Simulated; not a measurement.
**SiO2 (triplet): PBE, r2SCAN, PBE0, B3LYP, r2SCAN0, CAM-B3LYP over vertical spin and charge gaps and displaced geometries, cc-pVDZ**

How well do these functionals follow the top wave-function level for SiO2 (triplet) over vertical spin and charge gaps and displaced geometries?

Method: cc-pVDZ, all electrons in the functionals; program: unnamed code, Gaussian basis.

Plan: PBE, r2SCAN, PBE0, B3LYP, r2SCAN0, CAM-B3LYP, at charge 0, triplet; charge 0, singlet; charge 0, quintet; charge 1, doublet; charge 1, quartet; displaced geometry v1; displaced geometry v2 (not every functional at every point).

35 further runs of the same task are left out: 12 for a known fault of the program, 7 that didn't finish, 16 set aside as unsound or not needed. Runs told in other sessions of the task aren't counted.

## 1. What is computed

The geometry is a PBE0/def2-TZVP stationary point (not a proven minimum).

3 atoms, charge 0, spin multiplicity 3.

Atoms are counted from 1 here; the program's logs count them from 0.

Bond lengths: O1–O2 1.343 Å, O2–Si3 1.710 Å. Angles: O1–O2–Si3 113.5°.

No dispersion term is added. B3LYP takes the VWN-RPA correlation.

The geometry shown and the zero of energy belong to the point charge 0, triplet. The yardstick, UCCSDT(Q), and other wave-function levels (R restricted, U unrestricted, valence and pair active spaces) come from earlier runs.

## 2. PBE, charge 0, triplet

Input file in.yaml:

```yaml
crystal:
  periodic: [false, false, false]
  atoms:
    - {symbol: O, position_ang: [0.000000, -0.345870, 1.455845]}
    - {symbol: O, position_ang: [0.000000, 0.564635, 0.468388]}
    - {symbol: Si, position_ang: [0.000000, -0.124623, -1.096174]}
basis:
  gaussian: {orbitals: cc-pVDZ}
magnetization: {spin_polarized: true, initial_magnetization: 2}
hamiltonian: {xc: {name: PBE}}
output: {orbitals: {seedname: orbitals}}
```

On the command line:

```sh
> dft run in.yaml --threads 1 --pin off --events-out ev --progress --plain --max-ram 2393MiB
```

Standard output, cut to the lines that bear on the results:

```text
Functional definition: PBE
  name "PBE"
  cite "Perdew, Burke & Ernzerhof, Phys. Rev. Lett. 77, 3865 (1996) doi:10.1103/PhysRevLett.77.3865"
  parent pbe
[...]
508 factors; their error is unknown
[...]
mean field -11958.49786560 eV, -439.4666907997 hartree, gradient 3.9e-6 eV, S^2 2.006452; 13 other end points of the search recorded, 0 dependent functions left out
reference -11958.49788983 eV, -439.4666916903 hartree; 16, 14 occupied and 30, 32 virtual orbitals, 508 factors
Total energy: -11958.49788983 eV, -439.4666916903 hartree
```

Run time: 7.5 s. Hardware: 1 thread of Arm Neoverse V1, shared host.

From the report: ⟨S²⟩ of the determinant 2.006 (pure triplet: 2.00).

## 3. PBE, charge 0, singlet

in.yaml, as its differences from that of step 2:

```diff
@@ -8,3 +8,3 @@
   gaussian: {orbitals: cc-pVDZ}
-magnetization: {spin_polarized: true, initial_magnetization: 2}
+magnetization: {spin_polarized: true, initial_magnetization: 0}
 hamiltonian: {xc: {name: PBE}}
```

Launched as before.

Standard output, cut to the lines that bear on the results:

```text
Functional definition: PBE
  name "PBE"
  cite "Perdew, Burke & Ernzerhof, Phys. Rev. Lett. 77, 3865 (1996) doi:10.1103/PhysRevLett.77.3865"
  parent pbe
[...]
508 factors; their error is unknown
[...]
mean field -11959.02829050 eV, -439.4861835555 hartree, gradient 1.4e-5 eV, S^2 0.286349; 15 other end points of the search recorded, 0 dependent functions left out
reference -11959.02831450 eV, -439.4861844374 hartree; 15, 15 occupied and 31, 31 virtual orbitals, 508 factors
Total energy: -11959.02831450 eV, -439.4861844374 hartree
```

Wall time 12 s (1 thread of Arm Neoverse V1, shared host).

From the report: ⟨S²⟩ of the determinant 0.286 (pure singlet: 0.00).

From charge 0, triplet: -51.2 kJ/mol.

## 4. PBE, charge 0, quintet

in.yaml, as its differences from that of step 3:

```diff
@@ -8,3 +8,3 @@
   gaussian: {orbitals: cc-pVDZ}
-magnetization: {spin_polarized: true, initial_magnetization: 0}
+magnetization: {spin_polarized: true, initial_magnetization: 4}
 hamiltonian: {xc: {name: PBE}}
```

Launched as before.

Standard output, cut to the lines that bear on the results:

```text
Functional definition: PBE
  name "PBE"
  cite "Perdew, Burke & Ernzerhof, Phys. Rev. Lett. 77, 3865 (1996) doi:10.1103/PhysRevLett.77.3865"
  parent pbe
[...]
508 factors; their error is unknown
[...]
mean field -11956.02587502 eV, -439.3758468216 hartree, gradient 1.0e-5 eV, S^2 6.004168; 4 other end points of the search recorded, 0 dependent functions left out
reference -11956.02589964 eV, -439.3758477262 hartree; 17, 13 occupied and 29, 33 virtual orbitals, 508 factors
Total energy: -11956.02589964 eV, -439.3758477262 hartree
```

It took 4 s on 1 thread of Arm Neoverse V1, shared host.

From the report: ⟨S²⟩ of the determinant 6.004 (pure quintet: 6.00).

From charge 0, triplet: +238.5 kJ/mol.

## 5. PBE, charge 1, doublet

in.yaml, as its differences from that of step 4:

```diff
@@ -8,3 +8,4 @@
   gaussian: {orbitals: cc-pVDZ}
-magnetization: {spin_polarized: true, initial_magnetization: 4}
+total_charge: 1
+magnetization: {spin_polarized: true, initial_magnetization: 1}
 hamiltonian: {xc: {name: PBE}}
```

Same command.

Standard output, cut to the lines that bear on the results:

```text
Functional definition: PBE
  name "PBE"
  cite "Perdew, Burke & Ernzerhof, Phys. Rev. Lett. 77, 3865 (1996) doi:10.1103/PhysRevLett.77.3865"
  parent pbe
[...]
508 factors; their error is unknown
[...]
mean field -11950.54596392 eV, -439.1744638032 hartree, gradient 2.0e-6 eV, S^2 0.759545; 8 other end points of the search recorded, 0 dependent functions left out
reference -11950.54598755 eV, -439.1744646714 hartree; 15, 14 occupied and 31, 32 virtual orbitals, 508 factors
Total energy: -11950.54598755 eV, -439.1744646714 hartree
```

Run time: 7.5 s. Hardware: 1 thread of Arm Neoverse V1, shared host.

From the report: ⟨S²⟩ of the determinant 0.760 (pure doublet: 0.75).

From charge 0, triplet: +767.2 kJ/mol.

## 6. PBE, charge 1, quartet

in.yaml, as its differences from that of step 5:

```diff
@@ -9,3 +9,3 @@
 total_charge: 1
-magnetization: {spin_polarized: true, initial_magnetization: 1}
+magnetization: {spin_polarized: true, initial_magnetization: 3}
 hamiltonian: {xc: {name: PBE}}
```

Launched as before.

Standard output, cut to the lines that bear on the results:

```text
Functional definition: PBE
  name "PBE"
  cite "Perdew, Burke & Ernzerhof, Phys. Rev. Lett. 77, 3865 (1996) doi:10.1103/PhysRevLett.77.3865"
  parent pbe
[...]
508 factors; their error is unknown
[...]
mean field -11948.73465750 eV, -439.1078995198 hartree, gradient 8.3e-6 eV, S^2 3.756389; 9 other end points of the search recorded, 0 dependent functions left out
reference -11948.73468320 eV, -439.1079004643 hartree; 16, 13 occupied and 30, 33 virtual orbitals, 508 factors
Total energy: -11948.73468320 eV, -439.1079004643 hartree
```

Wall time 4.8 s (1 thread of Arm Neoverse V1, shared host).

From the report: ⟨S²⟩ of the determinant 3.756 (pure quartet: 3.75).

From charge 0, triplet: +942.0 kJ/mol.

## 7. PBE, displaced geometry v1

Input file in.yaml:

```yaml
crystal:
  periodic: [false, false, false]
  atoms:
    - {symbol: O, position_ang: [-0.021809, -0.361750, 1.483947]}
    - {symbol: O, position_ang: [-0.022642, 0.532613, 0.485337]}
    - {symbol: Si, position_ang: [0.025322, -0.097335, -1.121838]}
basis:
  gaussian: {orbitals: cc-pVDZ}
magnetization: {spin_polarized: true, initial_magnetization: 2}
hamiltonian: {xc: {name: PBE}}
output: {orbitals: {seedname: orbitals}}
```

The command is unchanged.

Standard output, cut to the lines that bear on the results:

```text
Functional definition: PBE
  name "PBE"
  cite "Perdew, Burke & Ernzerhof, Phys. Rev. Lett. 77, 3865 (1996) doi:10.1103/PhysRevLett.77.3865"
  parent pbe
[...]
508 factors; their error is unknown
[...]
mean field -11958.51808633 eV, -439.4674338980 hartree, gradient 5.4e-6 eV, S^2 2.006615; 17 other end points of the search recorded, 0 dependent functions left out
reference -11958.51811047 eV, -439.4674347851 hartree; 16, 14 occupied and 30, 32 virtual orbitals, 508 factors
Total energy: -11958.51811047 eV, -439.4674347851 hartree
```

Run time: 13 s. Hardware: 1 thread of Arm Neoverse V1, shared host.

From the report: ⟨S²⟩ of the determinant 2.007 (pure triplet: 2.00).

From charge 0, triplet: -2.0 kJ/mol.

## 8. PBE, displaced geometry v2

Input file in.yaml:

```yaml
crystal:
  periodic: [false, false, false]
  atoms:
    - {symbol: O, position_ang: [0.085156, -0.336858, 1.451163]}
    - {symbol: O, position_ang: [-0.079718, 0.582021, 0.475299]}
    - {symbol: Si, position_ang: [-0.003098, -0.139661, -1.097443]}
basis:
  gaussian: {orbitals: cc-pVDZ}
magnetization: {spin_polarized: true, initial_magnetization: 2}
hamiltonian: {xc: {name: PBE}}
output: {orbitals: {seedname: orbitals}}
```

Launched as before.

Standard output, cut to the lines that bear on the results:

```text
Functional definition: PBE
  name "PBE"
  cite "Perdew, Burke & Ernzerhof, Phys. Rev. Lett. 77, 3865 (1996) doi:10.1103/PhysRevLett.77.3865"
  parent pbe
[...]
508 factors; their error is unknown
[...]
mean field -11958.53606194 eV, -439.4680944894 hartree, gradient 2.4e-6 eV, S^2 2.006345; 12 other end points of the search recorded, 0 dependent functions left out
reference -11958.53608606 eV, -439.4680953758 hartree; 16, 14 occupied and 30, 32 virtual orbitals, 508 factors
Total energy: -11958.53608606 eV, -439.4680953758 hartree
```

Run time: 7.5 s. Hardware: 1 thread of Arm Neoverse V1, shared host.

From the report: ⟨S²⟩ of the determinant 2.006 (pure triplet: 2.00).

From charge 0, triplet: -3.7 kJ/mol.

## 9. r2SCAN, charge 0, triplet

Input file in.yaml:

```yaml
crystal:
  periodic: [false, false, false]
  atoms:
    - {symbol: O, position_ang: [0.000000, -0.345870, 1.455845]}
    - {symbol: O, position_ang: [0.000000, 0.564635, 0.468388]}
    - {symbol: Si, position_ang: [0.000000, -0.124623, -1.096174]}
basis:
  gaussian: {orbitals: cc-pVDZ}
magnetization: {spin_polarized: true, initial_magnetization: 2}
hamiltonian: {xc: {name: r2SCAN}}
output: {forces: true}
```

Launched as before.

Standard output:

```text
Functional definition: r2SCAN
  name "r2SCAN"
  cite "Furness, Kaplan, Ning, Perdew & Sun, J. Phys. Chem. Lett. 11, 8208 (2020) doi:10.1021/acs.jpclett.0c02405"
  cite "Furness, Kaplan, Ning, Perdew & Sun, J. Phys. Chem. Lett. 11, 9248 (2020) doi:10.1021/acs.jpclett.0c03077"
  parent r2scan
  parameter k0 = 0.174
  parameter k1 = 0.065
  parameter a1 = 4.9479
  exchange = r2scan_x(k0 = k0, k1 = k1, a1 = a1)
  correlation = r2scan_c
508 factors; their error is unknown
mean field evaluation 1: about -11962.0280 eV, gradient 2.0e1 eV
mean field evaluation 2: about -11939.1894 eV, gradient 6.3e1 eV
mean field evaluation 4: about -11963.4295 eV, gradient 9.6e0 eV
mean field evaluation 8: about -11963.7568 eV, gradient 1.6e-1 eV
mean field evaluation 16: about -11963.7260 eV, gradient 8.2e-5 eV
mean field evaluation 32: about -11963.6438 eV, gradient 7.2e-2 eV
mean field evaluation 64: about -11963.5591 eV, gradient 3.5e0 eV
mean field -11963.72595798 eV, -439.6588196509 hartree, gradient 1.0e-6 eV, S^2 2.013000; 12 other end points of the search recorded, 0 dependent functions left out
the calculation of the forces begins
reference -11963.72596571 eV, -439.6588199351 hartree; 16, 14 occupied and 30, 32 virtual orbitals, 508 factors
Total energy: -11963.72596571 eV, -439.6588199351 hartree
Atom 0 at     0.000000    -0.345870     1.455845 Å, force    -0.000000    -0.708446     0.819694 eV/Å
Atom 1 at     0.000000     0.564635     0.468388 Å, force     0.000000     1.154718     0.261174 eV/Å
Atom 2 at     0.000000    -0.124623    -1.096174 Å, force    -0.000000    -0.446272    -1.080868 eV/Å
Dipole moment:    -0.000000    -0.042662    -0.314695 e Å
```

Run time: 19 s. Hardware: 1 thread of Arm Neoverse V1, shared host.

From the report: ⟨S²⟩ of the determinant 2.013 (pure triplet: 2.00).

## 10. r2SCAN, charge 0, singlet

in.yaml, as its differences from that of step 9:

```diff
@@ -8,4 +8,3 @@
   gaussian: {orbitals: cc-pVDZ}
-magnetization: {spin_polarized: true, initial_magnetization: 2}
+magnetization: {spin_polarized: true, initial_magnetization: 0}
 hamiltonian: {xc: {name: r2SCAN}}
-output: {forces: true}
```

Same command.

Standard output, cut to the lines that bear on the results:

```text
Functional definition: r2SCAN
  name "r2SCAN"
  cite "Furness, Kaplan, Ning, Perdew & Sun, J. Phys. Chem. Lett. 11, 8208 (2020) doi:10.1021/acs.jpclett.0c02405"
  cite "Furness, Kaplan, Ning, Perdew & Sun, J. Phys. Chem. Lett. 11, 9248 (2020) doi:10.1021/acs.jpclett.0c03077"
  parent r2scan
[...]
508 factors; their error is unknown
[...]
mean field -11964.00158817 eV, -439.6689488737 hartree, gradient 8.8e-6 eV, S^2 0.466306; 16 other end points of the search recorded, 0 dependent functions left out
reference -11964.00159581 eV, -439.6689491545 hartree; 15, 15 occupied and 31, 31 virtual orbitals, 508 factors
Total energy: -11964.00159581 eV, -439.6689491545 hartree
```

Wall time 28 s (1 thread of Arm Neoverse V1, shared host).

From the report: ⟨S²⟩ of the determinant 0.466 (pure singlet: 0.00).

From charge 0, triplet: -26.6 kJ/mol.

## 11. r2SCAN, charge 0, quintet

in.yaml, as its differences from that of step 10:

```diff
@@ -8,3 +8,3 @@
   gaussian: {orbitals: cc-pVDZ}
-magnetization: {spin_polarized: true, initial_magnetization: 0}
+magnetization: {spin_polarized: true, initial_magnetization: 4}
 hamiltonian: {xc: {name: r2SCAN}}
```

Same command.

Standard output, cut to the lines that bear on the results:

```text
Functional definition: r2SCAN
  name "r2SCAN"
  cite "Furness, Kaplan, Ning, Perdew & Sun, J. Phys. Chem. Lett. 11, 8208 (2020) doi:10.1021/acs.jpclett.0c02405"
  cite "Furness, Kaplan, Ning, Perdew & Sun, J. Phys. Chem. Lett. 11, 9248 (2020) doi:10.1021/acs.jpclett.0c03077"
  parent r2scan
[...]
508 factors; their error is unknown
[...]
mean field -11961.27842351 eV, -439.5688744183 hartree, gradient 3.7e-5 eV, S^2 6.009489; 5 other end points of the search recorded, 0 dependent functions left out
reference -11961.27843151 eV, -439.5688747124 hartree; 17, 13 occupied and 29, 33 virtual orbitals, 508 factors
Total energy: -11961.27843151 eV, -439.5688747124 hartree
```

Run time: 11 s. Hardware: 1 thread of Arm Neoverse V1, shared host.

From the report: ⟨S²⟩ of the determinant 6.009 (pure quintet: 6.00).

From charge 0, triplet: +236.2 kJ/mol.

## 12. r2SCAN, charge 1, doublet

in.yaml, as its differences from that of step 11:

```diff
@@ -8,3 +8,5 @@
   gaussian: {orbitals: cc-pVDZ}
-magnetization: {spin_polarized: true, initial_magnetization: 4}
+total_charge: 1
+magnetization: {spin_polarized: true, initial_magnetization: 1}
 hamiltonian: {xc: {name: r2SCAN}}
+output: {forces: true}
```

The command is unchanged.

Standard output:

```text
Functional definition: r2SCAN
  name "r2SCAN"
  cite "Furness, Kaplan, Ning, Perdew & Sun, J. Phys. Chem. Lett. 11, 8208 (2020) doi:10.1021/acs.jpclett.0c02405"
  cite "Furness, Kaplan, Ning, Perdew & Sun, J. Phys. Chem. Lett. 11, 9248 (2020) doi:10.1021/acs.jpclett.0c03077"
  parent r2scan
  parameter k0 = 0.174
  parameter k1 = 0.065
  parameter a1 = 4.9479
  exchange = r2scan_x(k0 = k0, k1 = k1, a1 = a1)
  correlation = r2scan_c
508 factors; their error is unknown
mean field evaluation 1: about -11923.1899 eV, gradient 7.1e1 eV
mean field evaluation 2: about -11534.0368 eV, gradient 2.3e2 eV
mean field evaluation 4: about -11952.3925 eV, gradient 1.8e1 eV
mean field evaluation 8: about -11955.5267 eV, gradient 1.6e0 eV
mean field evaluation 16: about -11955.5167 eV, gradient 2.6e-3 eV
mean field evaluation 32: about -11955.5922 eV, gradient 2.9e-2 eV
mean field evaluation 64: about -11950.0662 eV, gradient 2.4e1 eV
mean field -11955.59270394 eV, -439.3599280781 hartree, gradient 4.3e-8 eV, S^2 0.759293; 7 other end points of the search recorded, 0 dependent functions left out
the calculation of the forces begins
reference -11955.59271116 eV, -439.3599283433 hartree; 15, 14 occupied and 31, 32 virtual orbitals, 508 factors
Total energy: -11955.59271116 eV, -439.3599283433 hartree
Atom 0 at     0.000000    -0.345870     1.455845 Å, force     0.000000    -0.908124     0.346232 eV/Å
Atom 1 at     0.000000     0.564635     0.468388 Å, force    -0.000000     1.095498    -0.764550 eV/Å
Atom 2 at     0.000000    -0.124623    -1.096174 Å, force     0.000000    -0.187374     0.418318 eV/Å
Dipole moment:    -0.000000    -0.174918    -1.062359 e Å
```

Wall time 17 s (1 thread of Arm Neoverse V1, shared host).

From the report: ⟨S²⟩ of the determinant 0.759 (pure doublet: 0.75).

From charge 0, triplet: +784.7 kJ/mol.

## 13. r2SCAN, charge 1, quartet

in.yaml, as its differences from that of step 12:

```diff
@@ -9,3 +9,3 @@
 total_charge: 1
-magnetization: {spin_polarized: true, initial_magnetization: 1}
+magnetization: {spin_polarized: true, initial_magnetization: 3}
 hamiltonian: {xc: {name: r2SCAN}}
```

Same command.

Standard output:

```text
Functional definition: r2SCAN
  name "r2SCAN"
  cite "Furness, Kaplan, Ning, Perdew & Sun, J. Phys. Chem. Lett. 11, 8208 (2020) doi:10.1021/acs.jpclett.0c02405"
  cite "Furness, Kaplan, Ning, Perdew & Sun, J. Phys. Chem. Lett. 11, 9248 (2020) doi:10.1021/acs.jpclett.0c03077"
  parent r2scan
  parameter k0 = 0.174
  parameter k1 = 0.065
  parameter a1 = 4.9479
  exchange = r2scan_x(k0 = k0, k1 = k1, a1 = a1)
  correlation = r2scan_c
508 factors; their error is unknown
mean field evaluation 1: about -11919.7762 eV, gradient 7.2e1 eV
mean field evaluation 2: about -11542.1154 eV, gradient 2.4e2 eV
mean field evaluation 4: about -11947.6158 eV, gradient 3.5e1 eV
mean field evaluation 8: about -11953.8056 eV, gradient 4.3e-1 eV
mean field evaluation 16: about -11953.7791 eV, gradient 2.5e-3 eV
mean field evaluation 32: about -11953.7783 eV, gradient 3.5e-1 eV
mean field -11953.77910877 eV, -439.2932796849 hartree, gradient 1.1e-5 eV, S^2 3.765090; 7 other end points of the search recorded, 0 dependent functions left out
the calculation of the forces begins
reference -11953.77911675 eV, -439.2932799779 hartree; 16, 13 occupied and 30, 33 virtual orbitals, 508 factors
Total energy: -11953.77911675 eV, -439.2932799779 hartree
Atom 0 at     0.000000    -0.345870     1.455845 Å, force     0.000000     1.581613    -0.419900 eV/Å
Atom 1 at     0.000000     0.564635     0.468388 Å, force     0.000000    -0.721249     4.084054 eV/Å
Atom 2 at     0.000000    -0.124623    -1.096174 Å, force    -0.000000    -0.860365    -3.664155 eV/Å
Dipole moment:    -0.000000    -0.140858    -0.331131 e Å
```

It took 9 s on 1 thread of Arm Neoverse V1, shared host.

From the report: ⟨S²⟩ of the determinant 3.765 (pure quartet: 3.75).

From charge 0, triplet: +959.7 kJ/mol.

## 14. r2SCAN, displaced geometry v1

Input file in.yaml:

```yaml
crystal:
  periodic: [false, false, false]
  atoms:
    - {symbol: O, position_ang: [-0.021809, -0.361750, 1.483947]}
    - {symbol: O, position_ang: [-0.022642, 0.532613, 0.485337]}
    - {symbol: Si, position_ang: [0.025322, -0.097335, -1.121838]}
basis:
  gaussian: {orbitals: cc-pVDZ}
magnetization: {spin_polarized: true, initial_magnetization: 2}
hamiltonian: {xc: {name: r2SCAN}}
```

The command is unchanged.

Standard output, cut to the lines that bear on the results:

```text
Functional definition: r2SCAN
  name "r2SCAN"
  cite "Furness, Kaplan, Ning, Perdew & Sun, J. Phys. Chem. Lett. 11, 8208 (2020) doi:10.1021/acs.jpclett.0c02405"
  cite "Furness, Kaplan, Ning, Perdew & Sun, J. Phys. Chem. Lett. 11, 9248 (2020) doi:10.1021/acs.jpclett.0c03077"
  parent r2scan
[...]
508 factors; their error is unknown
[...]
mean field -11963.73700173 eV, -439.6592255015 hartree, gradient 8.6e-6 eV, S^2 2.013118; 12 other end points of the search recorded, 0 dependent functions left out
reference -11963.73700945 eV, -439.6592257850 hartree; 16, 14 occupied and 30, 32 virtual orbitals, 508 factors
Total energy: -11963.73700945 eV, -439.6592257850 hartree
```

It took 19 s on 1 thread of Arm Neoverse V1, shared host.

From the report: ⟨S²⟩ of the determinant 2.013 (pure triplet: 2.00).

From charge 0, triplet: -1.1 kJ/mol.

## 15. r2SCAN, displaced geometry v2

Input file in.yaml:

```yaml
crystal:
  periodic: [false, false, false]
  atoms:
    - {symbol: O, position_ang: [0.085156, -0.336858, 1.451163]}
    - {symbol: O, position_ang: [-0.079718, 0.582021, 0.475299]}
    - {symbol: Si, position_ang: [-0.003098, -0.139661, -1.097443]}
basis:
  gaussian: {orbitals: cc-pVDZ}
magnetization: {spin_polarized: true, initial_magnetization: 2}
hamiltonian: {xc: {name: r2SCAN}}
```

Launched as before.

Standard output, cut to the lines that bear on the results:

```text
Functional definition: r2SCAN
  name "r2SCAN"
  cite "Furness, Kaplan, Ning, Perdew & Sun, J. Phys. Chem. Lett. 11, 8208 (2020) doi:10.1021/acs.jpclett.0c02405"
  cite "Furness, Kaplan, Ning, Perdew & Sun, J. Phys. Chem. Lett. 11, 9248 (2020) doi:10.1021/acs.jpclett.0c03077"
  parent r2scan
[...]
508 factors; their error is unknown
[...]
mean field -11963.75078774 eV, -439.6597321280 hartree, gradient 9.2e-6 eV, S^2 2.012877; 12 other end points of the search recorded, 0 dependent functions left out
reference -11963.75079547 eV, -439.6597324121 hartree; 16, 14 occupied and 30, 32 virtual orbitals, 508 factors
Total energy: -11963.75079547 eV, -439.6597324121 hartree
```

Run time: 17 s. Hardware: 1 thread of Arm Neoverse V1, shared host.

From the report: ⟨S²⟩ of the determinant 2.013 (pure triplet: 2.00).

From charge 0, triplet: -2.4 kJ/mol.

[end of part 1 of 3]
